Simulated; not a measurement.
# CHSi₂ (doublet): one geometry, many settings

Aim: run CHSi₂ (doublet) at one geometry under a spread of methods and options, and see what each costs and gives.

Method: the settings change from run to run; program: unnamed code, Gaussian basis.

20 further runs of the same task are left out: 8 that didn't finish, 12 set aside as unsound or not needed. Runs told in other sessions of the task aren't counted.

### 1 The geometry

The geometry is a PBE0/def2-TZVP stationary point (not a proven minimum) of the parent state, kept for this charge and spin.

4 atoms, charge 0, spin multiplicity 2.

Atoms are counted from 1 here; the program's logs count them from 0.

Bond lengths: C1–Si2 1.912 Å, C1–Si3 1.729 Å, Si2–Si3 2.317 Å, Si2–H4 1.509 Å. Angles: Si2–C1–Si3 78.8°, C1–Si2–Si3 47.1°, C1–Si2–H4 117.9°, Si3–Si2–H4 119.9°, C1–Si3–Si2 54.1°.

As a file:

```xyz
4
charge 0, multiplicity 2
C    -0.0612   -1.1480   -0.2200
Si    0.0993    0.1604    1.1648
Si   -0.0330    0.3143   -1.1428
H    -1.1174    0.4501    2.0084
```

### 2 CCSDT(Q) on UHF/6-31G

The input, in.yaml:

```yaml
crystal:
  periodic: [false, false, false]
  atoms:
    - {symbol: C, position_ang: [-0.061244, -1.147988, -0.219952]}
    - {symbol: Si, position_ang: [0.099301, 0.160438, 1.164819]}
    - {symbol: Si, position_ang: [-0.033008, 0.314343, -1.142833]}
    - {symbol: H, position_ang: [-1.117401, 0.450106, 2.008353]}
basis:
  gaussian: {orbitals: 6-31G}
magnetization: {spin_polarized: true, initial_magnetization: 1}
correlation: {method: ccsdt_q, electrons: outside_noble_gas}
accuracy: high
```

Run with:

```console
$ dft run in.yaml --threads 1 --pin off --events-out ev --progress --plain --max-ram 2393MiB
```

The log of the run, cut to the lines that bear on the results:

```text
Functional definition: HF
  name "HF"
  cite "Fock, Z. Phys. 61, 126 (1930) doi:10.1007/BF01340294"
  parent pbe
[...]
860 factors; integrals over basis functions are off by at most 3.5e-9 eV
[...]
mean field -16762.24099598 eV, -616.0009947474 hartree, gradient 3.3e-8 eV, S^2 1.674416; 16 other end points of the search recorded, 0 dependent functions left out
determinant -16762.24099598 eV, -616.0009947474 hartree, with singles and doubles -16767.57914448 eV, -616.1971680862 hartree
determinant -16762.14090837 eV, -615.9973165956 hartree, with singles and doubles -16767.42091669 eV, -616.1913533222 hartree
determinant -16761.90606463 eV, -615.9886862471 hartree, with singles and doubles -16767.62800578 eV, -616.1989637059 hartree
determinant -16761.89756266 eV, -615.9883738055 hartree, with singles and doubles -16767.58292811 eV, -616.1973071322 hartree
determinant -16761.54256099 eV, -615.9753277349 hartree, with singles and doubles -16766.61404997 eV, -616.1617015174 hartree
determinant -16761.37800834 eV, -615.9692805366 hartree, with singles and doubles -16766.86958482 eV, -616.1710922499 hartree
determinant -16760.75225467 eV, -615.9462845132 hartree, with singles and doubles -16766.29730408 eV, -616.1500613205 hartree
determinant -16762.24099598 eV, -616.0009947474 hartree, with singles and doubles -16767.66034270 eV, -616.2001520658 hartree
determinant -16762.14090837 eV, -615.9973165956 hartree, with singles and doubles -16767.54240559 eV, -616.1958179571 hartree
determinant -16761.90606463 eV, -615.9886862471 hartree, with singles and doubles -16767.68985212 eV, -616.2012365168 hartree
determinant -16761.89756266 eV, -615.9883738055 hartree, with singles and doubles -16767.65579430 eV, -616.1999849150 hartree
determinant -16761.85253742 eV, -615.9867191586 hartree, with singles and doubles -16767.65048505 eV, -616.1997898037 hartree
11 core orbitals not correlated: weight in the atoms' cores, before any rotation towards them, 1.000 or more for the frozen orbitals, at most 0.000 for the correlated occupied ones
reference -16762.24099598 eV, -616.0009947474 hartree; 7, 6 occupied and 19, 20 virtual orbitals, 860 factors
second order -4.14753866 eV of doubles, -0.00000000 eV of singles
cycle   1  -4.54696835 eV  change   -4.0e-1 eV  update   1.3e-1
[...]
cycle  59  -5.82953344 eV  change   5.3e-10 eV  update  2.1e-10
perturbative correction -0.06304377 eV, -0.0023168157 hartree
Total energy: -16768.13357319 eV, -616.2175429655 hartree
```

Run time: 52 s. Hardware: 1 thread of Arm Neoverse V1, shared host; peak memory 0.29 GiB.

From the report: ⟨S²⟩ of the determinant 1.674 (pure doublet: 0.75); correlation -5.8926 eV; T1 0.109; largest double amplitude 0.11. The determinant of CCSDT(Q) (⟨S²⟩ 1.67) is far from a pure spin state, so its energy mixes those of several spin states; high orders of coupled cluster remove much of that, low ones don't.

### 3 CCSD(T) on ROHF/def2-mTZVP

in.yaml, as its differences from that of step 2:

```diff
@@ -8,5 +8,5 @@
 basis:
-  gaussian: {orbitals: 6-31G}
-magnetization: {spin_polarized: true, initial_magnetization: 1}
-correlation: {method: ccsdt_q, electrons: outside_noble_gas}
+  gaussian: {orbitals: def2-mTZVP}
+magnetization: {spin_polarized: false, initial_magnetization: 1}
+correlation: {method: ccsd_t, electrons: outside_noble_gas}
 accuracy: high
```

The command is unchanged.

The log of the run, cut to the lines that bear on the results:

```text
Functional definition: HF
  name "HF"
  cite "Fock, Z. Phys. 61, 126 (1930) doi:10.1007/BF01340294"
  parent pbe
[...]
1246 factors; integrals over basis functions are off by at most 3.9e-9 eV
[...]
mean field -16765.06412558 eV, -616.1047428465 hartree, gradient 8.8e-8 eV, S^2 0.750000; 17 other end points of the search recorded, 0 dependent functions left out
[...]
determinant -16765.06412558 eV, -616.1047428465 hartree, with singles and doubles -16773.80775340 eV, -616.4260652421 hartree
determinant -16765.06262701 eV, -616.1046877749 hartree, with singles and doubles -16773.82705527 eV, -616.4267745728 hartree
determinant -16765.05917313 eV, -616.1045608472 hartree, with singles and doubles -16773.82889825 eV, -616.4268423012 hartree
determinant -16764.32486382 eV, -616.0775754778 hartree, with singles and doubles -16773.00657957 eV, -616.3966226469 hartree
[...]
determinant -16765.06412558 eV, -616.1047428465 hartree, with singles and doubles -16773.83720566 eV, -616.4271475928 hartree
determinant -16765.06262701 eV, -616.1046877749 hartree, with singles and doubles -16773.83062488 eV, -616.4269057538 hartree
determinant -16765.05917313 eV, -616.1045608472 hartree, with singles and doubles -16773.83420954 eV, -616.4270374874 hartree
unrestricted determinant -16765.76369525 eV, -616.1304515575 hartree, S^2 1.5925
11 core orbitals not correlated: weight in the atoms' cores, before any rotation towards them, 1.000 or more for the frozen orbitals, at most 0.000 for the correlated occupied ones
reference -16765.06262701 eV, -616.1046877749 hartree; 7, 6 occupied and 48, 49 virtual orbitals, 1246 factors
second order -8.18290720 eV of doubles, -0.09803941 eV of singles
cycle   1  -8.76799751 eV  change    3.7e-7 eV  update   4.4e-6
[...]
cycle  22  -8.76799326 eV  change   9.4e-10 eV  update   1.5e-9
perturbative correction -0.62828497 eV, -0.0230890468 hartree
Total energy: -16774.45890523 eV, -616.4499946308 hartree
```

It took 63 s on 1 thread of Arm Neoverse V1, shared host; peak memory 0.35 GiB.

From the report: correlation -9.3963 eV; T1 0.040; largest double amplitude 0.08.

### 4 MRCISD+Q(relaxed)(5,5)/6-31G

in.yaml, as its differences from that of step 3:

```diff
@@ -8,5 +8,6 @@
 basis:
-  gaussian: {orbitals: def2-mTZVP}
+  gaussian: {orbitals: 6-31G}
 magnetization: {spin_polarized: false, initial_magnetization: 1}
-correlation: {method: ccsd_t, electrons: outside_noble_gas}
+correlation: {method: fic_mrcisd_q_relaxed, electrons: outside_noble_gas, active_space: {window: {electrons: 5, orbitals: 5}, states: [{multiplicity: 2, weights: [1, 0.5, 0.5]}, {multiplicity: 4, weights: [1]}]}}
 accuracy: high
+scf: {lower_state_search: off}
```

The command is unchanged.

The log of the run:

```text
Functional definition: HF
  name "HF"
  cite "Fock, Z. Phys. 61, 126 (1930) doi:10.1007/BF01340294"
  parent pbe
  exchange = exact_x
  correlation = 0
these checks for a lower state are left out or cut short: stability, starts, cluster_reference, orbital_swaps, neighbouring_geometries, increment
860 factors; integrals over basis functions are off by at most 3.5e-9 eV
mean field evaluation 1: about -16758.7505 eV, gradient 2.6e1 eV
mean field evaluation 2: about -16758.7567 eV, gradient 2.6e1 eV
mean field evaluation 4: about -16761.3611 eV, gradient 2.4e0 eV
mean field evaluation 8: about -16761.4599 eV, gradient 3.6e-1 eV
mean field evaluation 16: about -16761.5362 eV, gradient 1.3e-2 eV
mean field -16761.53613075 eV, -615.9750914277 hartree, gradient 1.6e-8 eV, S^2 0.750000; 0 other end points of the search recorded, 0 dependent functions left out
reference -16761.53613075 eV, -615.9750914277 hartree; 18, 17 occupied and 19, 20 virtual orbitals, 860 factors
state -16763.03102939 eV, -616.0300279395 hartree
state -16762.10223477 eV, -615.9958953668 hartree
state -16761.52803935 eV, -615.9747940742 hartree
contracted CI cycle   1: correlation 0.00000000 eV, 0.0000000000 hartree, residual 1.41e1 eV
contracted CI cycle   2: correlation -4.03795899 eV, -0.1483922558 hartree, residual 3.66e0 eV
contracted CI cycle   3: correlation -4.34059898 eV, -0.1595140702 hartree, residual 1.68e0 eV
contracted CI cycle   4: correlation -4.39864327 eV, -0.1616471587 hartree, residual 7.67e-1 eV
contracted CI cycle   5: correlation -4.41353450 eV, -0.1621944011 hartree, residual 3.08e-1 eV
contracted CI cycle   6: correlation -4.41611896 eV, -0.1622893785 hartree, residual 1.66e-1 eV
contracted CI cycle   7: correlation -4.41694086 eV, -0.1623195827 hartree, residual 9.28e-2 eV
contracted CI cycle   8: correlation -4.41720001 eV, -0.1623291061 hartree, residual 4.25e-2 eV
contracted CI cycle   9: correlation -4.41726179 eV, -0.1623313766 hartree, residual 2.11e-2 eV
contracted CI cycle  10: correlation -4.41727392 eV, -0.1623318224 hartree, residual 1.21e-2 eV
contracted CI cycle  11: correlation -4.41727844 eV, -0.1623319884 hartree, residual 6.05e-3 eV
contracted CI cycle  12: correlation -4.41727957 eV, -0.1623320300 hartree, residual 2.84e-3 eV
contracted CI cycle  13: correlation -4.41727981 eV, -0.1623320389 hartree, residual 1.37e-3 eV
contracted CI cycle  14: correlation -4.41727986 eV, -0.1623320407 hartree, residual 7.30e-4 eV
contracted CI cycle  15: correlation -4.41727988 eV, -0.1623320413 hartree, residual 3.58e-4 eV
contracted CI cycle  16: correlation -4.41727988 eV, -0.1623320414 hartree, residual 1.84e-4 eV
contracted CI cycle  17: correlation -4.41727988 eV, -0.1623320414 hartree, residual 8.33e-5 eV
contracted CI cycle  18: correlation -4.41727988 eV, -0.1623320415 hartree, residual 3.89e-5 eV
contracted CI cycle  19: correlation -4.41727988 eV, -0.1623320415 hartree, residual 1.97e-5 eV
contracted CI cycle  20: correlation -4.41727988 eV, -0.1623320415 hartree, residual 9.58e-6 eV
contracted CI cycle  21: correlation -4.41727988 eV, -0.1623320415 hartree, residual 4.51e-6 eV
contracted CI cycle  22: correlation -4.41727988 eV, -0.1623320415 hartree, residual 2.12e-6 eV
contracted CI cycle  23: correlation -4.41727988 eV, -0.1623320415 hartree, residual 1.04e-6 eV
state -16763.03102939 eV, -616.0300279395 hartree; corrected -16768.00340317 eV, -616.2127593056 hartree
contracted CI cycle   1: correlation 0.00000000 eV, 0.0000000000 hartree, residual 1.41e1 eV
contracted CI cycle   2: correlation -4.13431694 eV, -0.1519333454 hartree, residual 3.58e0 eV
contracted CI cycle   3: correlation -4.44792382 eV, -0.1634581854 hartree, residual 1.61e0 eV
contracted CI cycle   4: correlation -4.50131373 eV, -0.1654202285 hartree, residual 8.11e-1 eV
contracted CI cycle   5: correlation -4.51848028 eV, -0.1660510875 hartree, residual 3.58e-1 eV
contracted CI cycle   6: correlation -4.52258438 eV, -0.1662019103 hartree, residual 1.96e-1 eV
contracted CI cycle   7: correlation -4.52383263 eV, -0.1662477828 hartree, residual 1.38e-1 eV
contracted CI cycle   8: correlation -4.52446684 eV, -0.1662710897 hartree, residual 7.50e-2 eV
contracted CI cycle   9: correlation -4.52472661 eV, -0.1662806361 hartree, residual 5.11e-2 eV
contracted CI cycle  10: correlation -4.52481173 eV, -0.1662837640 hartree, residual 3.15e-2 eV
contracted CI cycle  11: correlation -4.52484708 eV, -0.1662850633 hartree, residual 1.72e-2 eV
contracted CI cycle  12: correlation -4.52485758 eV, -0.1662854488 hartree, residual 9.65e-3 eV
contracted CI cycle  13: correlation -4.52486059 eV, -0.1662855595 hartree, residual 5.72e-3 eV
contracted CI cycle  14: correlation -4.52486158 eV, -0.1662855959 hartree, residual 3.43e-3 eV
contracted CI cycle  15: correlation -4.52486194 eV, -0.1662856092 hartree, residual 1.94e-3 eV
contracted CI cycle  16: correlation -4.52486206 eV, -0.1662856135 hartree, residual 1.09e-3 eV
contracted CI cycle  17: correlation -4.52486210 eV, -0.1662856149 hartree, residual 5.82e-4 eV
contracted CI cycle  18: correlation -4.52486211 eV, -0.1662856153 hartree, residual 2.79e-4 eV
contracted CI cycle  19: correlation -4.52486211 eV, -0.1662856154 hartree, residual 1.55e-4 eV
contracted CI cycle  20: correlation -4.52486211 eV, -0.1662856154 hartree, residual 8.31e-5 eV
contracted CI cycle  21: correlation -4.52486211 eV, -0.1662856155 hartree, residual 4.09e-5 eV
contracted CI cycle  22: correlation -4.52486211 eV, -0.1662856155 hartree, residual 2.14e-5 eV
contracted CI cycle  23: correlation -4.52486211 eV, -0.1662856155 hartree, residual 1.33e-5 eV
contracted CI cycle  24: correlation -4.52486211 eV, -0.1662856155 hartree, residual 6.81e-6 eV
contracted CI cycle  25: correlation -4.52486211 eV, -0.1662856155 hartree, residual 3.29e-6 eV
state -16762.10223477 eV, -615.9958953668 hartree; corrected -16767.22551489 eV, -616.1841724384 hartree
contracted CI cycle   1: correlation 0.00000000 eV, 0.0000000000 hartree, residual 1.40e1 eV
contracted CI cycle   2: correlation -4.09582854 eV, -0.1505189227 hartree, residual 3.38e0 eV
contracted CI cycle   3: correlation -4.40060879 eV, -0.1617193902 hartree, residual 1.49e0 eV
contracted CI cycle   4: correlation -4.45267081 eV, -0.1636326340 hartree, residual 8.31e-1 eV
contracted CI cycle   5: correlation -4.47341882 eV, -0.1643951095 hartree, residual 4.44e-1 eV
contracted CI cycle   6: correlation -4.47970204 eV, -0.1646260134 hartree, residual 2.75e-1 eV
contracted CI cycle   7: correlation -4.48259640 eV, -0.1647323793 hartree, residual 1.92e-1 eV
contracted CI cycle   8: correlation -4.48385667 eV, -0.1647786934 hartree, residual 1.14e-1 eV
contracted CI cycle   9: correlation -4.48451450 eV, -0.1648028682 hartree, residual 9.30e-2 eV
contracted CI cycle  10: correlation -4.48486538 eV, -0.1648157629 hartree, residual 7.67e-2 eV
contracted CI cycle  11: correlation -4.48512804 eV, -0.1648254153 hartree, residual 5.11e-2 eV
contracted CI cycle  12: correlation -4.48522780 eV, -0.1648290814 hartree, residual 3.14e-2 eV
contracted CI cycle  13: correlation -4.48525942 eV, -0.1648302435 hartree, residual 1.82e-2 eV
contracted CI cycle  14: correlation -4.48526929 eV, -0.1648306063 hartree, residual 1.09e-2 eV
contracted CI cycle  15: correlation -4.48527284 eV, -0.1648307368 hartree, residual 5.93e-3 eV
contracted CI cycle  16: correlation -4.48527397 eV, -0.1648307781 hartree, residual 3.44e-3 eV
contracted CI cycle  17: correlation -4.48527435 eV, -0.1648307922 hartree, residual 1.84e-3 eV
contracted CI cycle  18: correlation -4.48527446 eV, -0.1648307963 hartree, residual 9.73e-4 eV
contracted CI cycle  19: correlation -4.48527450 eV, -0.1648307975 hartree, residual 5.78e-4 eV
contracted CI cycle  20: correlation -4.48527451 eV, -0.1648307980 hartree, residual 3.24e-4 eV
contracted CI cycle  21: correlation -4.48527451 eV, -0.1648307981 hartree, residual 1.78e-4 eV
contracted CI cycle  22: correlation -4.48527451 eV, -0.1648307982 hartree, residual 1.15e-4 eV
contracted CI cycle  23: correlation -4.48527451 eV, -0.1648307982 hartree, residual 6.60e-5 eV
contracted CI cycle  24: correlation -4.48527451 eV, -0.1648307982 hartree, residual 3.23e-5 eV
contracted CI cycle  25: correlation -4.48527451 eV, -0.1648307982 hartree, residual 1.53e-5 eV
contracted CI cycle  26: correlation -4.48527451 eV, -0.1648307982 hartree, residual 7.60e-6 eV
contracted CI cycle  27: correlation -4.48527451 eV, -0.1648307982 hartree, residual 4.15e-6 eV
contracted CI cycle  28: correlation -4.48527451 eV, -0.1648307982 hartree, residual 2.70e-6 eV
contracted CI cycle  29: correlation -4.48527451 eV, -0.1648307982 hartree, residual 1.51e-6 eV
contracted CI cycle  30: correlation -4.48527451 eV, -0.1648307982 hartree, residual 1.07e-6 eV
contracted CI cycle  31: correlation -4.48527451 eV, -0.1648307982 hartree, residual 6.73e-7 eV
state -16761.52803935 eV, -615.9747940742 hartree; corrected -16766.69024116 eV, -616.1645014917 hartree
state -16762.09507317 eV, -615.9956321828 hartree
contracted CI cycle   1: correlation 0.00000000 eV, 0.0000000000 hartree, residual 1.39e1 eV
contracted CI cycle   2: correlation -4.09159598 eV, -0.1503633788 hartree, residual 3.29e0 eV
contracted CI cycle   3: correlation -4.37526058 eV, -0.1607878607 hartree, residual 1.31e0 eV
contracted CI cycle   4: correlation -4.42436606 eV, -0.1625924536 hartree, residual 5.35e-1 eV
contracted CI cycle   5: correlation -4.43360152 eV, -0.1629318507 hartree, residual 2.70e-1 eV
contracted CI cycle   6: correlation -4.43645090 eV, -0.1630365633 hartree, residual 1.42e-1 eV
contracted CI cycle   7: correlation -4.43714967 eV, -0.1630622427 hartree, residual 6.94e-2 eV
contracted CI cycle   8: correlation -4.43729198 eV, -0.1630674725 hartree, residual 3.13e-2 eV
contracted CI cycle   9: correlation -4.43732190 eV, -0.1630685722 hartree, residual 1.44e-2 eV
contracted CI cycle  10: correlation -4.43732869 eV, -0.1630688217 hartree, residual 5.75e-3 eV
contracted CI cycle  11: correlation -4.43732985 eV, -0.1630688641 hartree, residual 2.55e-3 eV
contracted CI cycle  12: correlation -4.43733006 eV, -0.1630688719 hartree, residual 1.19e-3 eV
contracted CI cycle  13: correlation -4.43733010 eV, -0.1630688736 hartree, residual 4.89e-4 eV
contracted CI cycle  14: correlation -4.43733011 eV, -0.1630688738 hartree, residual 2.11e-4 eV
contracted CI cycle  15: correlation -4.43733011 eV, -0.1630688739 hartree, residual 8.74e-5 eV
contracted CI cycle  16: correlation -4.43733011 eV, -0.1630688739 hartree, residual 3.71e-5 eV
contracted CI cycle  17: correlation -4.43733011 eV, -0.1630688739 hartree, residual 1.63e-5 eV
contracted CI cycle  18: correlation -4.43733011 eV, -0.1630688739 hartree, residual 7.14e-6 eV
contracted CI cycle  19: correlation -4.43733011 eV, -0.1630688739 hartree, residual 3.21e-6 eV
contracted CI cycle  20: correlation -4.43733011 eV, -0.1630688739 hartree, residual 1.27e-6 eV
state -16762.09507317 eV, -615.9956321828 hartree; corrected -16767.18131002 eV, -616.1825479397 hartree
Total energy: -16767.38086374 eV, -616.1898814034 hartree
Checks for a lower state left out: stability, starts, cluster_reference, orbital_swaps, neighbouring_geometries, increment
```

Run time: 4.4 s. Hardware: 1 thread of Arm Neoverse V1, shared host.

From the report: 100 determinants; active occupations (of the averaged states) 1.83, 1.42, 0.95, 0.68, 0.12.

### 5 CCSD on ROHF/def2-mTZVP

The input, in.yaml:

```yaml
crystal:
  periodic: [false, false, false]
  atoms:
    - {symbol: C, position_ang: [-0.061244, -1.147988, -0.219952]}
    - {symbol: Si, position_ang: [0.099301, 0.160438, 1.164819]}
    - {symbol: Si, position_ang: [-0.033008, 0.314343, -1.142833]}
    - {symbol: H, position_ang: [-1.117401, 0.450106, 2.008353]}
basis:
  gaussian: {orbitals: def2-mTZVP, fitting: {mean_field: def2-universal-jkfit}, point_charges: [{charge: 1.00, position_ang: [4.906, 0.516, -0.830]}]}
magnetization: {spin_polarized: false, initial_magnetization: 1}
correlation: {method: ccsd, electrons: outside_noble_gas, diis_vectors: 1}
```

Launched as before.

The log of the run, cut to the lines that bear on the results:

```text
Functional definition: HF
  name "HF"
  cite "Fock, Z. Phys. 61, 126 (1930) doi:10.1007/BF01340294"
  parent pbe
[...]
349 factors; integrals over basis functions are off by at most 6.6e-1 eV
[...]
mean field -16765.19046914 eV, -616.1093858867 hartree, gradient 2.0e-6 eV, S^2 0.750000; 12 other end points of the search recorded, 0 dependent functions left out
[...]
determinant -16765.19046914 eV, -616.1093858867 hartree, with singles and doubles -16773.86390541 eV, -616.4281287903 hartree
determinant -16763.11509701 eV, -616.0331173677 hartree, with singles and doubles -16771.46665025 eV, -616.3400312883 hartree
unrestricted determinant -16765.86187268 eV, -616.1340595117 hartree, S^2 1.5926
11 core orbitals not correlated: weight in the atoms' cores, before any rotation towards them, 1.000 or more for the frozen orbitals, at most 0.000 for the correlated occupied ones
reference -16765.19046914 eV, -616.1093858867 hartree; 7, 6 occupied and 48, 49 virtual orbitals, 349 factors
second order -7.65812113 eV of doubles, -0.11397444 eV of singles
cycle   1  -8.67438700 eV  change   -9.5e-4 eV  update   1.5e-2
[...]
cycle  43  -8.72321377 eV  change    5.1e-7 eV  update   5.3e-6
WARN: the results are in doubt because among natural orbitals full CI differs from the method by -0.096 eV
Total energy: -16773.91368291 eV, -616.4299580799 hartree
In doubt: among natural orbitals full CI differs from the method by -0.096 eV
```

It took 27 s on 1 thread of Arm Neoverse V1, shared host.

From the report: correlation -8.7232 eV; T1 0.090; largest double amplitude 0.06. The program marks this result as in doubt; its last lines say why.

[end of part 1 of 2]
